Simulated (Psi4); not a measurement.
**C2H5N (N-methylmethanimine) at wB97X/aug-cc-pVDZ**

What is the energy change on altering one bond length of C2H5N (N-methylmethanimine) at wB97X/aug-cc-pVDZ? 

Program for the calculation: Psi4 1.11.

2 further runs of the same task are left out: 1 that didn't finish, 1 set aside as unsound or not needed.

**Measured values to compare with.**

From NIST CCCBDB, for the gas: dipole moment 1.53 D.

The runs below are set against these values where they give the same quantity.

## (1) The system as given

The species is C2H5N (8 atoms), meant as a singlet with charge 0. SMILES: `C=NC`. The shape is that of a PBE0-D4/def2-TZVP optimisation.

Bond lengths: C1–N2 1.257 Å, N2–C3 1.439 Å, C1–H4 1.100 Å, C1–H5 1.090 Å, C3–H6 1.100 Å, C3–H7 1.093 Å, C3–H8 1.093 Å. Angles: C1–N2–C3 117.9°, N2–C1–H4 123.2°, N2–C1–H5 119.4°, N2–C3–H6 113.7°, N2–C3–H7 109.0°, N2–C3–H8 109.1°, H4–C1–H5 117.3°, H6–C3–H7 109.1°, H6–C3–H8 109.1°, H7–C3–H8 106.7°.

## (2) A single-point energy at wB97X/aug-cc-pVDZ

Contents of c2h5n.in:

```
memory 1.6 GB

molecule molecule1 {
  C     -0.710300     0.748600    -0.789300
  N      0.446000     0.313400    -0.558400
  C      0.623700    -0.564000     0.568100
  H     -1.585200     0.492200    -0.173900
  H     -0.872600     1.413800    -1.636900
  H     -0.302900    -0.759200     1.127700
  H      1.036200    -1.514100     0.218000
  H      1.365100    -0.130600     1.244700
  units angstrom
  symmetry c1
}

set {
  basis aug-cc-pVDZ
  puream true
  e_convergence 1e-09
  d_convergence 1e-08
  scf_type pk
  dft_radial_points 99
  dft_spherical_points 590
}

energy_value, wavefunction = energy('wb97x', return_wfn=True)
print_variables()
```

Run with:

```bash
psi4 c2h5n.in c2h5n.out -n 1
```

c2h5n.out:

```text
[...]
  Running in c1 symmetry.
[...]
  Nuclear repulsion =   72.513254301366899
[...]
  Multiplicity = 1
[...]
  Nalpha       = 12
  Nbeta        = 12
[...]
    Number of basis functions: 114
[...]
   @RKS iter   1:  -133.75089593573594   -5.50668e-01   4.83076e-03 ADIIS/DIIS
[...]
   @RKS iter  11:  -133.91595548104092   -1.30171e-11   4.67589e-09 DIIS
[...]
    Orbital Energies [Eh]
    ---------------------
    Doubly Occupied:
       1A    -14.414505     2A    -10.310060     3A    -10.290261
       4A     -1.060265     5A     -0.842601     6A     -0.704013
       7A     -0.595706     8A     -0.572869     9A     -0.547918
      10A     -0.484572    11A     -0.410437    12A     -0.361425
[...]
  @RKS Final Energy:  -133.91595548104092
   => Energetics <=
    Nuclear Repulsion Energy =             72.5132543013668993
    One-Electron Energy =                -322.7865535677402704
    Two-Electron Energy =                 129.8029774923946889
    DFT Exchange-Correlation Energy =     -13.4456337070622478
    Empirical Dispersion Energy =           0.0000000000000000
    VV10 Nonlocal Energy =                  0.0000000000000000
    Total Energy =                       -133.9159554810409531
[...]
 Multipole Moments:
 ------------------------------------------------------------------------------------
     Multipole            Electronic (a.u.)      Nuclear  (a.u.)        Total (a.u.)
 ------------------------------------------------------------------------------------
 L = 1.  Multiply by 2.5417464519 to convert [e a0] to [Debye]
 Dipole X            :          0.3455234           -0.8654080           -0.5198846
 Dipole Y            :          1.0014627           -1.1317762           -0.1303135
 Dipole Z            :         -1.4527707            1.7868560            0.3340853
 Magnitude           :                                                    0.6315652
[...]
```

Run time: 57 s. Hardware: 1 thread of Intel Xeon Platinum 8259CL at 2.50GHz (Skylake/Cascade Lake), shared host; peak memory 0.86 GiB.

## (3) The distorted shape: energy and forces at wB97X/aug-cc-pVDZ

Contents of job.py:

```python
import psi4

psi4.set_memory(1600000000)
psi4.set_num_threads(1)
psi4.core.set_output_file('output.dat', False)

mol = psi4.geometry("""
0 1
C     -0.579027     0.787071    -0.881637
N      0.577273     0.351871    -0.650737
C      0.754973    -0.525529     0.475763
H     -1.585200     0.492200    -0.173900
H     -0.741327     1.452271    -1.729237
H     -0.171627    -0.720729     1.035363
H      1.167473    -1.475629     0.125663
H      1.496373    -0.092129     1.152363
symmetry c1
""")

options = {'basis': 'aug-cc-pVDZ', 'puream': True, 'e_convergence': 1e-09, 'd_convergence': 1e-08, 'scf_type': 'pk', 'dft_radial_points': 99, 'dft_spherical_points': 590}
psi4.set_options(options)

E, wfn = psi4.gradient('wb97x', molecule=mol, return_wfn=True)
psi4.oeprop(wfn, 'MULLIKEN_CHARGES', 'MAYER_INDICES', 'WIBERG_LOWDIN_INDICES')
print('gradient / Eh bohr^-1')
print(E.np.round(6))
print(f'energy = {wfn.energy():.10f} Eh')
for k, v in sorted(psi4.core.scalar_variables().items()):
    print(f'{k:45s} {v:18.10f}')
```

Run with:

```bash
python job.py
```

output.dat (excerpt; [...] marks lines left out):

```text
[...]
  Running in c1 symmetry.
[...]
  Nuclear repulsion =   71.958024517231337
[...]
  Multiplicity = 1
[...]
  Nalpha       = 12
  Nbeta        = 12
[...]
    Number of basis functions: 114
[...]
   @RKS iter   1:  -133.73158583979745   -5.88640e-01   4.94333e-03 ADIIS/DIIS
[...]
   @RKS iter  11:  -133.90489974402115   -2.37321e-11   7.41377e-09 DIIS
[...]
  @RKS Final Energy:  -133.90489974402115
   => Energetics <=
    Nuclear Repulsion Energy =             71.9580245172313369
    One-Electron Energy =                -321.6865746737722702
    Two-Electron Energy =                 129.2279662954926209
    DFT Exchange-Correlation Energy =     -13.4043158829728277
    Empirical Dispersion Energy =           0.0000000000000000
    VV10 Nonlocal Energy =                  0.0000000000000000
    Total Energy =                       -133.9048997440211508
[...]
 Multipole Moments:
 ------------------------------------------------------------------------------------
     Multipole            Electronic (a.u.)      Nuclear  (a.u.)        Total (a.u.)
 ------------------------------------------------------------------------------------
 L = 1.  Multiply by 2.5417464519 to convert [e a0] to [Debye]
 Dipole X            :          0.5264189           -0.9740737           -0.4476548
 Dipole Y            :          1.0392734           -1.1636218           -0.1243484
 Dipole Z            :         -1.5595290            1.8632911            0.3037620
 Magnitude           :                                                    0.5550935
[...]
  -Total Gradient:
     Atom            X                  Y                   Z
    ------   -----------------  -----------------  -----------------
       1        0.049687985265     0.012828892581    -0.032655547172
       2        0.000555981444    -0.000098002866     0.000039158868
       3       -0.003050096174     0.002841581128    -0.002887423163
       4       -0.050589989841    -0.014519413168     0.035166784046
       5        0.003412124249    -0.002241796331     0.001944972945
       6        0.003551600015    -0.000170408185    -0.000876508633
       7       -0.001205979663     0.003069007569     0.001407059770
       8       -0.002318504511    -0.001727390436    -0.002125782397
[...]
  Mulliken Charges: (a.u.)
   Center  Symbol    Alpha    Beta     Spin     Total
       1     C     2.82772  2.82772  0.00000  0.34455
[...]
```

The script printed:

```text
gradient / Eh bohr^-1
[[ 4.9688e-02  1.2829e-02 -3.2656e-02]
 [ 5.5600e-04 -9.8000e-05  3.9000e-05]
 [-3.0500e-03  2.8420e-03 -2.8870e-03]
 [-5.0590e-02 -1.4519e-02  3.5167e-02]
 [ 3.4120e-03 -2.2420e-03  1.9450e-03]
 [ 3.5520e-03 -1.7000e-04 -8.7700e-04]
 [-1.2060e-03  3.0690e-03  1.4070e-03]
 [-2.3190e-03 -1.7270e-03 -2.1260e-03]]
energy = -133.9048997440 Eh
CURRENT ENERGY                                   -133.9048997440
CURRENT REFERENCE ENERGY                         -133.9048997440
DD SOLVATION ENERGY                                 0.0000000000
DFT FUNCTIONAL TOTAL ENERGY                      -133.9048997440
DFT TOTAL ENERGY                                 -133.9048997440
DFT VV10 ENERGY                                     0.0000000000
DFT XC ENERGY                                     -13.4043158830
GRID ELECTRONS ALPHA                               12.0000002506
GRID ELECTRONS BETA                                12.0000002506
GRID ELECTRONS TOTAL                               24.0000005013
NUCLEAR REPULSION ENERGY                           71.9580245172
ONE-ELECTRON ENERGY                              -321.6865746738
PCM POLARIZATION ENERGY                             0.0000000000
PE ENERGY                                           0.0000000000
SCF ITERATION ENERGY                             -133.9048997440
SCF ITERATIONS                                     11.0000000000
SCF TOTAL ENERGY                                 -133.9048997440
TWO-ELECTRON ENERGY                               129.2279662955
XC GRID RADIAL POINTS                              99.0000000000
XC GRID SPHERICAL POINTS                          590.0000000000
XC GRID TOTAL POINTS                           447405.0000000000
```

Run time: 85 s. Hardware: 1 thread of Intel Xeon Platinum 8259CL at 2.50GHz (Skylake/Cascade Lake), shared host; peak memory 0.85 GiB.

## (4) What came out

Level: wB97X/aug-cc-pVDZ.

```
                                                         quantity          value
                                        first shape: total energy  -133.91596 Eh
                                       first shape: dipole moment         1.61 D
                                         first shape: HOMO energy       -9.83 eV
                                         first shape: LUMO energy        1.21 eV
                                       first shape: HOMO–LUMO gap       11.05 eV
                                    distorted shape: total energy  -133.90490 Eh
                                   distorted shape: dipole moment         1.41 D
                                     distorted shape: HOMO energy       -9.88 eV
                                     distorted shape: LUMO energy        1.22 eV
                                   distorted shape: HOMO–LUMO gap       11.10 eV
                        distorted shape: largest force on an atom     3.255 eV/Å
energy change with the C1–H4 bond stretched from 1.100 to 1.265 Å       0.301 eV
```

With the C1–H4 bond stretched from 1.100 to 1.265 Å the energy rises by 0.30 eV (6.9 kcal/mol). The first shape isn't relaxed at this level, so the change isn't measured from a minimum. The measured dipole moment is 1.53 D (NIST CCCBDB); the computed value is 0.08 D (5 %) too high. Mulliken charges (distorted shape) run from -0.35 on H5 to +0.94 on C3; in a basis this large or diffuse they mean little.
